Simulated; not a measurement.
# The cluster C₂Ti₂: single points with varied inputs

Aim: run the cluster C₂Ti₂ under a spread of inputs, and see what each costs and gives.

Program: an electronic-structure code, Gaussian basis. Level of theory: the settings change from run to run. These are calculated values, not measurements.

### 1 The relaxed structure

An earlier PBE0-D4/def2-SVP relaxation fixed the geometry.

4 atoms, charge 0, spin multiplicity 1.

Atoms are counted from 1 here; the program's logs count them from 0.

Bond lengths: Ti1–Ti2 1.879 Å, Ti2–C3 2.021 Å, Ti2–C4 2.021 Å, C3–C4 1.282 Å. Angles: Ti1–Ti2–C3 161.6°, Ti1–Ti2–C4 161.5°, C3–Ti2–C4 37.0°, Ti2–C3–C4 71.5°, Ti2–C4–C3 71.5°.

### 2 wB97X-V/def2-SVP

Options: charge +1, multiplicity 2, restricted open-shell orbitals, a grid of angular degree 47.

Input file in.yaml:

```yaml
crystal:
  periodic: [false, false, false]
  atoms:
    - {symbol: Ti, position_ang: [-0.816691, -0.563588, -2.149448]}
    - {symbol: Ti, position_ang: [-0.168810, -0.116792, -0.443590]}
    - {symbol: C, position_ang: [0.208714, -0.179714, 1.541267]}
    - {symbol: C, position_ang: [0.776778, 0.860104, 1.051781]}
basis:
  gaussian: {orbitals: def2-SVP, final_grid: {core_spheres: 20, valence_spheres: 16, degree: 47}}
total_charge: 1
magnetization: {spin_polarized: false, initial_magnetization: 1}
hamiltonian: {xc: {name: wB97X-V}}
output: {forces: true}
```

The run is started by

```bash
$ dft run in.yaml --threads 4 --pin off --events-out ev --progress --plain --max-ram 3916MiB
```

What it wrote:

```text
Functional definition: wB97X-V
  name "wB97X-V"
  cite "Mardirossian & Head-Gordon, Phys. Chem. Chem. Phys. 16, 9904 (2014) doi:10.1039/C3CP54374A"
  cite "Becke, J. Chem. Phys. 107, 8554 (1997) doi:10.1063/1.475007"
  cite "Vydrov & Van Voorhis, J. Chem. Phys. 133, 244103 (2010) doi:10.1063/1.3521275"
  parameter omega = 0.3/bohr
  parameter cx = 0.167
  parameter cx1 = 0.603
  parameter cx2 = 1.194
  parameter css0 = 0.556
  parameter css1 = -0.257
  parameter cos0 = 1.219
  parameter cos1 = -1.850
  parameter b = 6.0
  parameter c = 0.01
  exchange = spin_sum(e_x_unif_sr(omega)*poly(b97_u_x, 1 - cx, cx1, cx2)) + cx*exact_x_sr(omega) + exact_x_lr(omega)
  correlation = spin_sum(e_c_pw_same_spin*poly(b97_u_same, css0, css1))
      + integral(e_c_pw_opposite_spin*poly(b97_u_opposite, cos0, cos1)) + vv10(b, c)
992 factors; integrals over basis functions are off by at most 1.0e-3 eV
178 factors; integrals over basis functions are off by at most 2.1e-4 eV
mean field evaluation 1: about -48244.0223 eV, gradient 8.8e1 eV
mean field evaluation 2: about -48244.1406 eV, gradient 8.8e1 eV
mean field evaluation 4: about -48096.3948 eV, gradient 2.7e2 eV
mean field evaluation 8: about -48271.6523 eV, gradient 3.1e0 eV
mean field evaluation 16: about -48271.7697 eV, gradient 6.2e0 eV
mean field evaluation 32: about -48122.9213 eV, gradient 2.3e2 eV
mean field evaluation 64: about -48218.0072 eV, gradient 9.1e1 eV
mean field -48272.62272457 eV, -1773.9861647690 hartree, gradient 2.6e-5 eV, S^2 0.750000; 6 other end points of the search recorded, 0 dependent functions left out
the calculation of the forces begins
reference -48272.62272196 eV, -1773.9861646733 hartree; 28, 27 occupied and 62, 63 virtual orbitals, 992 factors
Total energy: -48272.62272196 eV, -1773.9861646733 hartree
Atom 0 at    -0.816691    -0.563588    -2.149448 Å, force     0.815561     0.562564     2.146946 eV/Å
Atom 1 at    -0.168810    -0.116792    -0.443590 Å, force    -1.555972    -1.074587    -4.092742 eV/Å
Atom 2 at     0.208714    -0.179714     1.541267 Å, force     0.610746     0.696818     0.764076 eV/Å
Atom 3 at     0.776778     0.860104     1.051781 Å, force     0.129666    -0.184795     1.181720 eV/Å
Dipole moment:    -0.640755    -0.442338    -1.686006 e Å
```

Run time: 13 s. Hardware: 4 threads of Intel Xeon Platinum 8488C, shared host.

Largest force 4.508 eV/Å.

### 3 CCSD/STO-3G

This run has atoms shaken by 0.03 Å, relativity set to scalar, correlated electrons set to outside_noble_gas.

Input file in.yaml:

```yaml
crystal:
  periodic: [false, false, false]
  atoms:
    - {symbol: Ti, position_ang: [-0.798854, -0.575519, -2.174210]}
    - {symbol: Ti, position_ang: [-0.141520, -0.129086, -0.427708]}
    - {symbol: C, position_ang: [0.168417, -0.130742, 1.504363]}
    - {symbol: C, position_ang: [0.720493, 0.828897, 1.034416]}
basis:
  gaussian: {orbitals: STO-3G}
hamiltonian: {xc: {name: HF}, pseudopotentials: {relativity: scalar}}
correlation: {method: ccsd, electrons: outside_noble_gas}
scf: {omitted_lower_state_checks: [starts]}
```

The command is unchanged.

What it wrote:

```text
Functional definition: HF
  name "HF"
  cite "Fock, Z. Phys. 61, 126 (1930) doi:10.1007/BF01340294"
  parent pbe
  exchange = exact_x
  correlation = 0
these checks for a lower state are left out or cut short: starts
623 factors; integrals over basis functions are off by at most 1.3e-4 eV
mean field evaluation 1: about -47911.6865 eV, gradient 3.5e1 eV
mean field evaluation 2: about -47911.7321 eV, gradient 3.5e1 eV
mean field evaluation 4: about -47917.4319 eV, gradient 4.4e0 eV
mean field evaluation 8: about -47917.7176 eV, gradient 2.0e-1 eV
mean field evaluation 16: about -47905.8088 eV, gradient 7.9e0 eV
mean field evaluation 32: about -47911.4697 eV, gradient 6.9e0 eV
mean field evaluation 64: about -47910.0956 eV, gradient 1.7e1 eV
mean field -47917.71892912 eV, -1760.9436908488 hartree, gradient 1.2e-6 eV, S^2 0.000000; 0 other end points of the search recorded, 0 dependent functions left out; unrestricted orbitals would lower it
20 core orbitals not correlated: weight in the atoms' cores, before any rotation towards them, 0.998 or more for the frozen orbitals, at most 0.001 for the correlated occupied ones
reference -47917.71892912 eV, -1760.9436908488 hartree; 8, 8 occupied and 18, 18 virtual orbitals, 623 factors
second order -7.09790691 eV of doubles, -0.00000000 eV of singles
cycle   1  -7.17503745 eV  change   -7.7e-2 eV  update   1.7e-1
cycle   2  -7.67881807 eV  change   -5.0e-1 eV  update   7.5e-2
cycle   3  -7.97515074 eV  change   -3.0e-1 eV  update   6.1e-2
cycle   4  -8.01250723 eV  change   -3.7e-2 eV  update   2.2e-2
cycle   5  -8.02160221 eV  change   -9.1e-3 eV  update   1.4e-2
cycle   6  -8.03324779 eV  change   -1.2e-2 eV  update   6.9e-3
cycle   7  -8.03209951 eV  change    1.1e-3 eV  update   3.5e-3
cycle   8  -8.03052427 eV  change    1.6e-3 eV  update   1.7e-3
cycle   9  -8.03063538 eV  change   -1.1e-4 eV  update   8.2e-4
cycle  10  -8.03105216 eV  change   -4.2e-4 eV  update   3.8e-4
cycle  11  -8.03097571 eV  change    7.6e-5 eV  update   2.0e-4
cycle  12  -8.03112123 eV  change   -1.5e-4 eV  update   1.1e-4
cycle  13  -8.03111047 eV  change    1.1e-5 eV  update   6.2e-5
cycle  14  -8.03112412 eV  change   -1.4e-5 eV  update   3.9e-5
cycle  15  -8.03114145 eV  change   -1.7e-5 eV  update   2.6e-5
cycle  16  -8.03114504 eV  change   -3.6e-6 eV  update   1.7e-5
Total energy: -47925.75007417 eV, -1761.2388299854 hartree
Relativity: scalar
Checks for a lower state left out: starts
```

It took 0.45 s on 4 threads of Intel Xeon Platinum 8488C, shared host.

T1 0.055 (high: a single determinant is a poor start).

### 4 BHLYP/6-31G

Set apart from the defaults: D3(BJ) with three-body dispersion.

Input file in.yaml:

```yaml
crystal:
  periodic: [false, false, false]
  atoms:
    - {symbol: Ti, position_ang: [-0.816691, -0.563588, -2.149448]}
    - {symbol: Ti, position_ang: [-0.168810, -0.116792, -0.443590]}
    - {symbol: C, position_ang: [0.208714, -0.179714, 1.541267]}
    - {symbol: C, position_ang: [0.776778, 0.860104, 1.051781]}
basis:
  gaussian: {orbitals: 6-31G}
hamiltonian: {xc: {name: BHLYP}, dispersion: d3bjatm}
scf: {omitted_lower_state_checks: [starts]}
```

The command is unchanged.

What it wrote:

```text
Functional definition: BHLYP
  name "BHLYP"
  cite "Becke, J. Chem. Phys. 98, 1372 (1993) doi:10.1063/1.464304"
  cite "Becke, Phys. Rev. A 38, 3098 (1988) doi:10.1103/PhysRevA.38.3098"
  cite "Lee, Yang & Parr, Phys. Rev. B 37, 785 (1988) doi:10.1103/PhysRevB.37.785"
  parameter a = 0.5
  exchange = (1 - a)*b88_x + a*exact_x
  correlation = lyp_c
these checks for a lower state are left out or cut short: starts
1062 factors; integrals over basis functions are off by at most 5.4e-4 eV
mean field evaluation 1: about -48277.7830 eV, gradient 5.3e1 eV
mean field evaluation 2: about -47789.3814 eV, gradient 4.2e2 eV
mean field evaluation 4: about -48286.7547 eV, gradient 1.1e1 eV
mean field evaluation 8: about -48287.0656 eV, gradient 4.5e-1 eV
mean field evaluation 16: about -48287.0723 eV, gradient 5.2e-3 eV
mean field -48287.07231357 eV, -1774.5171773705 hartree, gradient 1.9e-5 eV, S^2 0.000000; 0 other end points of the search recorded, 0 dependent functions left out
reference -48287.07245518 eV, -1774.5171825745 hartree; 28, 28 occupied and 48, 48 virtual orbitals, 1062 factors
Total energy: -48287.33552994 eV, -1774.5268503937 hartree
Checks for a lower state left out: starts
```

Wall time 1.1 s (4 threads of Intel Xeon Platinum 8488C, shared host).

### 5 r2SCAN50/def2-mTZVP

This run has multiplicity 3.

in.yaml: that of step 4 with these lines changed.

```diff
@@ -8,4 +8,5 @@
 basis:
-  gaussian: {orbitals: 6-31G}
-hamiltonian: {xc: {name: BHLYP}, dispersion: d3bjatm}
-scf: {omitted_lower_state_checks: [starts]}
+  gaussian: {orbitals: def2-mTZVP}
+magnetization: {spin_polarized: true, initial_magnetization: 2}
+hamiltonian: {xc: {name: r2SCAN50}}
+output: {forces: true}
```

Same command.

What it wrote:

```text
Functional definition: r2SCAN50
  name "r2SCAN50"
  cite "Bursch, Neugebauer, Ehlert & Grimme, J. Chem. Phys. 156, 134105 (2022) doi:10.1063/5.0086040"
  cite "Furness, Kaplan, Ning, Perdew & Sun, J. Phys. Chem. Lett. 11, 8208 (2020) doi:10.1021/acs.jpclett.0c02405"
  cite "Furness, Kaplan, Ning, Perdew & Sun, J. Phys. Chem. Lett. 11, 9248 (2020) doi:10.1021/acs.jpclett.0c03077"
  parent r2scan
  parameter a = 0.5
  parameter k0 = 0.174
  parameter k1 = 0.065
  parameter a1 = 4.9479
  exchange = (1 - a)*r2scan_x(k0 = k0, k1 = k1, a1 = a1) + a*exact_x
  correlation = r2scan_c
1026 factors; integrals over basis functions are off by at most 7.1e-4 eV
mean field evaluation 1: about -48274.5077 eV, gradient 4.7e1 eV
mean field evaluation 2: about -47677.3981 eV, gradient 3.3e2 eV
mean field evaluation 4: about -48286.6071 eV, gradient 1.2e1 eV
mean field evaluation 8: about -48287.4453 eV, gradient 6.4e-1 eV
mean field evaluation 16: about -48287.9274 eV, gradient 6.8e0 eV
mean field evaluation 32: about -48288.5411 eV, gradient 2.7e-2 eV
mean field evaluation 64: about -48238.6942 eV, gradient 1.2e2 eV
mean field evaluation 96: about -48244.8384 eV, gradient 1.3e2 eV
mean field evaluation 128: about -48287.9070 eV, gradient 1.8e-1 eV
mean field evaluation 160: about -48287.6337 eV, gradient 2.2e-1 eV
mean field evaluation 192: about -48288.5424 eV, gradient 8.9e-3 eV
mean field evaluation 224: about -48281.0194 eV, gradient 4.4e0 eV
mean field evaluation 256: about -48288.3686 eV, gradient 5.0e-1 eV
mean field evaluation 288: about -48288.5252 eV, gradient 5.5e-2 eV
mean field evaluation 320: about -48288.5115 eV, gradient 1.2e0 eV
mean field evaluation 352: about -48288.3383 eV, gradient 2.1e0 eV
mean field -48288.54239786 eV, -1774.5712019716 hartree, gradient 1.1e-8 eV, S^2 2.536486; 13 other end points of the search recorded, 0 dependent functions left out
the calculation of the forces begins
reference -48288.54241285 eV, -1774.5712025225 hartree; 29, 27 occupied and 75, 77 virtual orbitals, 1026 factors
Total energy: -48288.54241285 eV, -1774.5712025225 hartree
Atom 0 at    -0.816691    -0.563588    -2.149448 Å, force    -1.432603    -0.821109    -3.416203 eV/Å
Atom 1 at    -0.168810    -0.116792    -0.443590 Å, force     1.539399     0.731156     3.348918 eV/Å
Atom 2 at     0.208714    -0.179714     1.541267 Å, force     0.647201     1.327773    -0.570350 eV/Å
Atom 3 at     0.776778     0.860104     1.051781 Å, force    -0.753998    -1.237819     0.637635 eV/Å
Dipole moment:    -0.779310    -0.566760    -2.112014 e Å
```

Run time: 83 s. Hardware: 4 threads of Intel Xeon Platinum 8488C, shared host.

Largest force 3.794 eV/Å, dipole 11.15 D, ⟨S²⟩ 2.536. The spin excess of 0.54 shows a contaminated determinant.

### 6 The runs in one table

| level | charge | multiplicity | geometry | functions | energy (eV) | time |
| --- | --- | --- | --- | --- | --- | --- |
| wB97X-V/def2-SVP | 1 | 2 | relaxed | 90 | -48272.623 | 13 s |
| CCSD/STO-3G | 0 | 1 | shaken | 46 | -47925.750 | 0.45 s |
| BHLYP/6-31G | 0 | 1 | relaxed | 76 | -48287.336 | 1.1 s |
| r2SCAN50/def2-mTZVP | 0 | 3 | relaxed | 104 | -48288.542 | 83 s |

### 7 What came out

| quantity | value |
| --- | --- |
| runs | 4 |
| quickest | CCSD/STO-3G, 0.45 s |
| slowest | r2SCAN50/def2-mTZVP, 83 s |

What this shows: The runs differ in state or geometry as well as level, so their energies can't be set against each other. r2SCAN50/def2-mTZVP took 185 times as long as CCSD/STO-3G. The jobs differ in tasks and options as well as level.
